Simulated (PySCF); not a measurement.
**UM06-2X/STO-3G run of AlHClO (SMILES [O][AlH][Cl])**

What is the vertical doublet–quartet gap of AlHClO at UM06-2X/STO-3G? The job is set up through a Python script.

The calculation is run with PySCF 2.14.0.

11 further runs of the same task are left out: 4 that didn't finish, 7 set aside as unsound or not needed.

### Step 1. The system as given

The species is AlHClO (4 atoms), meant as a doublet with charge 0. SMILES: `[O][AlH][Cl]`. Geometry: relaxed at PBE0-D4/def2-TZVP.

Bond lengths: O1–Al2 1.729 Å, Al2–Cl3 2.081 Å, Al2–H4 1.566 Å. Angles: O1–Al2–Cl3 116.2°, O1–Al2–H4 118.8°, Cl3–Al2–H4 125.0°.

### Step 2. The energy at UM06-2X/STO-3G

Input file start.xyz:

```xyz
4
AlClHO
O      0.290600    -1.035900     1.350600
Al     0.118400     0.049000     0.015600
Cl    -1.573200    -0.210600    -1.168800
H      1.219700     1.137300    -0.217800
```

Input file job.py:

```python
from pyscf import gto, dft

mol = gto.M(
    atom='start.xyz',
    spin=1,
    verbose=4,
    max_memory=1860,
    basis='sto-3g',
    charge=0,
)

calc0 = dft.UKS(mol, xc='m06-2x')
calc0.grids.level = 5
calc0.conv_tol = 1e-10
calc0.kernel()
if not calc0.converged:
    calc0 = calc0.newton().run(calc0.mo_coeff, calc0.mo_occ)

energy = calc0.e_tot
print(f'total energy: {energy:.8f} hartree')
```

Launch:

```console
$ OMP_NUM_THREADS=1 python job.py
```

Log:

```text
PySCF version 2.14.0

[INPUT] num. atoms = 4
[INPUT] num. electrons = 39
[INPUT] charge = 0
[INPUT] spin (= nelec alpha-beta = 2S) = 1
[INPUT] symmetry False subgroup None
[INPUT] Mole.unit = angstrom
[INPUT] Symbol           X                Y                Z      unit          X                Y                Z       unit  Magmom
[INPUT]  1 O      0.290600000000  -1.035900000000   1.350600000000 AA    0.549154411799  -1.957567292437   2.552264103838 Bohr   0.0
[INPUT]  2 Al     0.118400000000   0.049000000000   0.015600000000 AA    0.223743573149   0.092596580104   0.029479727543 Bohr   0.0
[INPUT]  3 Cl    -1.573200000000  -0.210600000000  -1.168800000000 AA   -2.972917139166  -0.397976321833  -2.208711894392 Bohr   0.0
[INPUT]  4 H      1.219700000000   1.137300000000  -0.217800000000 AA    2.304898954132   2.149185521468  -0.411582349930 Bohr   0.0

nuclear repulsion = 118.890581295633
number of shells = 14
number of NR pGTOs = 72
number of NR cGTOs = 24
basis = sto-3g
ecp = {}

******** <class 'pyscf.dft.uks.UKS'> ********
method = UKS
initial guess = minao
damping factor = 0
level_shift factor = 0
DIIS = <class 'pyscf.scf.diis.CDIIS'>
diis_start_cycle = 1
diis_space = 8
diis_damp = 0
SCF conv_tol = 1e-10
SCF conv_tol_grad = None
SCF max_cycles = 50
direct_scf = True
direct_scf_tol = 1e-13
number electrons alpha = 20  beta = 19
XC library pyscf.dft.libxc version 7.0.0
    S. Lehtola, C. Steigemann, M. J.T. Oliveira, and M. A.L. Marques.,  SoftwareX 7, 1–5 (2018)
XC functionals = m06-2x
    Y. Zhao and D. G. Truhlar.,  Theor. Chem. Acc. 120, 215 (2008)
    Y. Zhao and D. G. Truhlar.,  Theor. Chem. Acc. 120, 215 (2008)
radial grids:
    Treutler-Ahlrichs [JCP 102, 346 (1995); DOI:10.1063/1.469408] (M4) radial grids

becke partition: Becke, JCP 88, 2547 (1988); DOI:10.1063/1.454033
pruning grids: <function nwchem_prune>
grids dens level: 5
symmetrized grids: False
atomic radii adjust function: <function treutler_atomic_radii_adjust>
small_rho_cutoff = 0
Set gradient conv threshold to 1e-05
tot grids = 152616
init E= -768.951308066631
[... the frontier-level lines of each cycle are left out ...]

cycle= 1 E= -769.131754360812  delta_E= -0.18  |g|= 0.564  |ddm|= 1.74
cycle= 2 E= -766.688814326763  delta_E= 2.44  |g|= 1.98  |ddm|= 3.26
cycle= 3 E= -769.470585803836  delta_E= -2.78  |g|= 0.268  |ddm|= 2.58
cycle= 4 E= -769.531372077152  delta_E= -0.0608  |g|= 0.083  |ddm|= 0.383
cycle= 5 E= -769.540902885527  delta_E= -0.00953  |g|= 0.017  |ddm|= 0.219
cycle= 6 E= -769.541876631626  delta_E= -0.000974  |g|= 0.0111  |ddm|= 0.0548
cycle= 7 E= -769.542887297925  delta_E= -0.00101  |g|= 0.00607  |ddm|= 0.098
cycle= 8 E= -769.543114168213  delta_E= -0.000227  |g|= 0.00159  |ddm|= 0.0565
cycle= 9 E= -769.543128736812  delta_E= -1.46e-05  |g|= 0.000594  |ddm|= 0.0137
cycle= 10 E= -769.543129726179  delta_E= -9.89e-07  |g|= 0.00019  |ddm|= 0.00296
cycle= 11 E= -769.543129856805  delta_E= -1.31e-07  |g|= 4.67e-05  |ddm|= 0.00144
cycle= 12 E= -769.543129862435  delta_E= -5.63e-09  |g|= 1.83e-05  |ddm|= 0.000219
cycle= 13 E= -769.543129864543  delta_E= -2.11e-09  |g|= 1.41e-05  |ddm|= 0.000102
cycle= 14 E= -769.543129867307  delta_E= -2.76e-09  |g|= 1.24e-05  |ddm|= 0.000149
cycle= 15 E= -769.543129873455  delta_E= -6.15e-09  |g|= 7.99e-06  |ddm|= 0.000454
cycle= 16 E= -769.543129876362  delta_E= -2.91e-09  |g|= 2.2e-06  |ddm|= 0.000478
cycle= 17 E= -769.543129876499  delta_E= -1.37e-10  |g|= 7.15e-07  |ddm|= 0.00011
cycle= 18 E= -769.543129876502  delta_E= -3.3e-12  |g|= 3.07e-07  |ddm|= 1.44e-05
Extra cycle  E= -769.543129876503  delta_E= -9.09e-13  |g|= 1.97e-07  |ddm|= 1.07e-06
converged SCF energy = -769.543129876503  <S^2> = 0.75516548  2S+1 = 2.0051588
total energy: -769.54312988 hartree
```

Wall time 11 s (1 thread of Intel Xeon Platinum 8375C at 2.90GHz (Ice Lake), shared host); peak memory 0.24 GiB.

### Step 3. The quartet

Input file job.py:

```python
from pyscf import gto, dft

molecule = gto.Mole()
molecule.atom = 'O 0.290600 -1.035900 1.350600; Al 0.118400 0.049000 0.015600; Cl -1.573200 -0.210600 -1.168800; H 1.219700 1.137300 -0.217800'
molecule.basis = 'sto-3g'
molecule.max_memory = 1860
molecule.verbose = 3
molecule.spin = 3
molecule.build()

mf = dft.UKS(molecule)
mf.xc = 'm06-2x'
mf.grids.level = 5
mf.conv_tol = 1e-10
mf.kernel()
if not mf.converged:
    mf = mf.newton().run(mf.mo_coeff, mf.mo_occ)

e_tot = mf.e_tot
print('E = %.10f Eh' % e_tot)
```

Launch:

```console
$ OMP_NUM_THREADS=1 python job.py
```

Log:

```text
WARN: HOMO 0.0505426862185668 >= LUMO -0.419886618869943

WARN: HOMO 0.0132878389167297 >= LUMO -0.0761163916115702

WARN: HOMO 0.0362498866969757 >= LUMO -0.0994378341235348

WARN: HOMO 0.0419390965983473 >= LUMO -0.0714775914417823

WARN: HOMO 0.0419345461723659 >= LUMO -0.0712970536237185

WARN: HOMO 0.0438259853994072 >= LUMO -0.0723160973374481

WARN: HOMO 0.0452215044023888 >= LUMO -0.0717342569106738

WARN: HOMO 0.0463096056948287 >= LUMO -0.0718878957135514

WARN: HOMO 0.0469498549340777 >= LUMO -0.0715807513043876

WARN: HOMO 0.0470777599133014 >= LUMO -0.072678674103978

WARN: HOMO 0.0470260229170406 >= LUMO -0.0726104878299004

WARN: HOMO 0.0470253829056159 >= LUMO -0.0725847569129144

WARN: HOMO 0.047020326819205 >= LUMO -0.0725851910252893

WARN: HOMO 0.0470207698028061 >= LUMO -0.0725996708801427

WARN: HOMO 0.0470205178466808 >= LUMO -0.0725935777311216

WARN: HOMO 0.0470211163347732 >= LUMO -0.0725927624109582

WARN: HOMO 0.0470205200539965 >= LUMO -0.072594959128917

WARN: HOMO 0.0470207640120466 >= LUMO -0.0725948716350676

WARN: HOMO 0.047020673301543 >= LUMO -0.0725949387782115

converged SCF energy = -769.256911258406  <S^2> = 3.7573978  2S+1 = 4.0036972
E = -769.2569112584 Eh
```

Wall time 11 s (1 thread of Intel Xeon Platinum 8375C at 2.90GHz (Ice Lake), shared host); peak memory 0.24 GiB.

### Step 4. Summary of results

Level: UM06-2X/STO-3G.

```
                                        quantity          value
                           doublet: total energy  -769.54313 Eh
                          doublet: dipole moment         2.41 D
     doublet: HOMO energy (highest over α and β)       -6.38 eV
      doublet: LUMO energy (lowest over α and β)        2.47 eV
                                   doublet: ⟨S²⟩          0.755
                           quartet: total energy  -769.25691 Eh
                          quartet: dipole moment         4.80 D
                                   quartet: ⟨S²⟩          3.757
vertical energy of the quartet above the doublet       7.788 eV
```

In words: At this shape the quartet lies 7.79 eV (180 kcal/mol) above the doublet. In a minimal basis such a difference can be off by several eV, whatever the method. Mulliken charges (doublet) run from -0.46 on Cl3 to +0.91 on Al2; they depend strongly on the basis.
